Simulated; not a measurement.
# C₅H₁₀O₂: a spread of methods and bases, part 2 of 2

Gaussian basis; the settings change from run to run. Earlier steps stand in the parts before.

### Step 9. PBE-QIDH/6-31++G**

Set apart from the defaults: coordinates scaled by 1.12, a grid of angular degree 11, a point charge of 1.00 e beside it.

The input, in.yaml:

```yaml
crystal:
  periodic: [false, false, false]
  atoms:
    - {symbol: C, position_ang: [0.596165, 0.309750, 1.840725]}
    - {symbol: C, position_ang: [0.077233, -0.022512, 0.257577]}
    - {symbol: C, position_ang: [1.238471, -0.945781, -0.574741]}
    - {symbol: C, position_ang: [-1.450956, -0.769541, 0.269741]}
    - {symbol: O, position_ang: [-0.035420, 1.469377, -0.412415]}
    - {symbol: C, position_ang: [-0.465363, 1.652268, -1.820923]}
    - {symbol: O, position_ang: [-0.806006, 0.705728, -2.708836]}
    - {symbol: H, position_ang: [0.723164, -0.733814, 2.464640]}
    - {symbol: H, position_ang: [1.672478, 0.889343, 1.828457]}
    - {symbol: H, position_ang: [-0.217008, 1.013985, 2.421544]}
    - {symbol: H, position_ang: [0.874955, -1.201376, -1.709975]}
    - {symbol: H, position_ang: [1.420385, -1.996754, 0.024340]}
    - {symbol: H, position_ang: [2.304168, -0.347061, -0.622014]}
    - {symbol: H, position_ang: [-1.832290, -1.023393, -0.860037]}
    - {symbol: H, position_ang: [-1.382494, -1.813381, 0.903969]}
    - {symbol: H, position_ang: [-2.273471, -0.047432, 0.816027]}
    - {symbol: H, position_ang: [-0.465289, 2.860258, -2.073165]}
basis:
  gaussian: {orbitals: "6-31++G**", final_grid: {core_spheres: 5, valence_spheres: 4, degree: 11}, point_charges: [{charge: 1.00, position_ang: [6.471, -0.837, -0.383]}]}
hamiltonian: {xc: {name: PBE-QIDH}}
output: {forces: true}
```

The run is started by

```bash
> dft run in.yaml --threads 2 --pin off --events-out ev --progress --plain --max-ram 32768MiB --backend cpu
```

The log of the run (excerpt; [...] marks lines left out):

```text
Functional definition: PBE-QIDH
  name "PBE-QIDH"
  cite "Brémond, Sancho-García, Pérez-Jiménez & Adamo, J. Chem. Phys. 141, 031101 (2014) doi:10.1063/1.4890314"
  cite "Perdew, Burke & Ernzerhof, Phys. Rev. Lett. 77, 3865 (1996) doi:10.1103/PhysRevLett.77.3865"
[...]
1753 factors; integrals over basis functions are off by at most 1.1e-3 eV
[...]
mean field -9411.52744946 eV, -345.8672544052 hartree, gradient 4.9e-6 eV, S^2 0.000000; 0 other end points of the search recorded, 0 dependent functions left out
7 core orbitals not correlated: weight in the atoms' cores, before any rotation towards them, 1.000 or more for the frozen orbitals, at most 0.000 for the correlated occupied ones
reference -9411.52748786 eV, -345.8672558165 hartree; 21, 21 occupied and 165, 165 virtual orbitals, 1753 factors
second order -35.46909117 eV of doubles, -0.00000000 eV of singles
[...]
Atom 7 at     0.723164    -0.733814     2.464640 Å, force    -0.424155     2.779569    -1.874033 eV/Å
Atom 8 at     1.672478     0.889343     1.828457 Å, force    -2.988919    -1.568904    -0.096132 eV/Å
Atom 9 at    -0.217008     1.013985     2.421544 Å, force     2.229972    -1.974851    -1.756408 eV/Å
Atom 10 at     0.874955    -1.201376    -1.709975 Å, force     0.867972     0.841875     3.188402 eV/Å
Atom 11 at     1.420385    -1.996754     0.024340 Å, force    -0.639777     2.911581    -1.532219 eV/Å
Atom 12 at     2.304168    -0.347061    -0.622014 Å, force    -2.944144    -1.433809     0.184084 eV/Å
Atom 13 at    -1.832290    -1.023393    -0.860037 Å, force     1.239882     0.813917     3.084854 eV/Å
Atom 14 at    -1.382494    -1.813381     0.903969 Å, force    -0.019576     2.906383    -1.728963 eV/Å
Atom 15 at    -2.273471    -0.047432     0.816027 Å, force     2.433198    -1.897958    -1.519503 eV/Å
Atom 16 at    -0.465289     2.860258    -2.073165 Å, force     0.014942    -3.539179     0.861506 eV/Å
Dipole moment:    -0.130223     0.000828     0.476577 e Å
```

Wall time 16 s (2 threads of AMD EPYC 7R13, shared host); peak memory 0.69 GiB.

Largest force 8.596 eV/Å, dipole 2.37 D.

### Step 10. B97/aug-cc-pVTZ

Options: atoms shaken by 0.08 Å.

The input, in.yaml:

```yaml
crystal:
  periodic: [false, false, false]
  atoms:
    - {symbol: C, position_ang: [0.526661, 0.342870, 1.645059]}
    - {symbol: C, position_ang: [0.075230, -0.165571, 0.182910]}
    - {symbol: C, position_ang: [1.181487, -0.837948, -0.532402]}
    - {symbol: C, position_ang: [-1.311397, -0.756588, 0.154589]}
    - {symbol: O, position_ang: [0.120298, 1.387560, -0.410003]}
    - {symbol: C, position_ang: [-0.439785, 1.185225, -1.594141]}
    - {symbol: O, position_ang: [-0.715432, 0.503641, -2.334705]}
    - {symbol: H, position_ang: [0.577423, -0.762058, 2.166169]}
    - {symbol: H, position_ang: [1.556903, 0.880965, 1.524063]}
    - {symbol: H, position_ang: [-0.242970, 0.883557, 2.101542]}
    - {symbol: H, position_ang: [0.798447, -1.130992, -1.543470]}
    - {symbol: H, position_ang: [1.191089, -1.833488, 0.068380]}
    - {symbol: H, position_ang: [2.040600, -0.245697, -0.494335]}
    - {symbol: H, position_ang: [-1.573810, -0.799935, -0.725596]}
    - {symbol: H, position_ang: [-1.216520, -1.580188, 0.775363]}
    - {symbol: H, position_ang: [-2.161992, -0.118216, 0.722081]}
    - {symbol: H, position_ang: [-0.377040, 2.486449, -1.847140]}
basis:
  gaussian: {orbitals: aug-cc-pVTZ}
hamiltonian: {xc: {name: B97}}
```

The run is started by

```bash
> dft run in.yaml --threads 2 --pin off --events-out ev --progress --plain --max-ram 32768MiB --backend cuda --devices 0, --max-vram 18GiB
```

The log of the run (excerpt; [...] marks lines left out):

```text
Functional definition: B97
  name "B97"
  cite "Becke, J. Chem. Phys. 107, 8554 (1997) doi:10.1063/1.475007"
[...]
      + integral(e_c_pw_opposite_spin*poly(b97_u_opposite, cos0, cos1, cos2))
2063 factors; their error is unknown
[...]
mean field -9437.74257085 eV, -346.8306423470 hartree, gradient 3.5e-5 eV, S^2 0.000000; 0 other end points of the search recorded, 0 dependent functions left out
reference -9437.74261900 eV, -346.8306441167 hartree; 28, 28 occupied and 524, 524 virtual orbitals, 2063 factors
Total energy: -9437.74261900 eV, -346.8306441167 hartree
```

Wall time 6 s (1 × H100 (card shared with other runs) with 2 threads of AMD EPYC 7R13, shared host); peak host memory 1.1 GiB.

### Step 11. The runs in one table

```
             level  charge  multiplicity              geometry  functions  energy (eV)   time
  LC-wPBE/def2-SVP       0             1               relaxed        148    -9430.248  3.2 s
 CAM-B3LYP/cc-pVTZ       0             1               relaxed        350    -9442.108   19 s
   B3LYP5/def2-SVP       0             3                shaken        148    -9422.376  8.5 s
 BHLYP/aug-cc-pVTZ       0             1  shaken, point charge        552    -9440.691   25 s
wB97M-V/cc-pVTZ-DK       0             1               relaxed        350    -9446.965  9.5 s
  SPW92/cc-pVTZ-DK       1             2               relaxed        350    -9361.848   14 s
        RPA/STO-3G       1             2               relaxed         45    -9271.364  2.9 s
PBE-QIDH/6-31++G**       0             1  scaled, point charge        193    -9423.351   16 s
   B97/aug-cc-pVTZ       0             1                shaken        552    -9437.743    6 s
```

### Step 12. Outcome

This closing draws on all 2 parts.

```
                                         quantity                    value
                                             runs                        9
                                         quickest        RPA/STO-3G, 2.9 s
                                          slowest  BHLYP/aug-cc-pVTZ, 25 s
spread of total energies, same state and geometry                  16.7 eV
                  dipole, same state and geometry           2.06 to 2.13 D
```

BHLYP/aug-cc-pVTZ took 9 times as long as RPA/STO-3G. The jobs differ in tasks and options as well as level. The totals spread over 17 eV; they can't be compared across methods or bases. At the PBE0-D4/def2-TZVP geometry and in the same state, runs without warnings or point charges leave forces up to 0.37 eV/Å (LC-wPBE/def2-SVP).
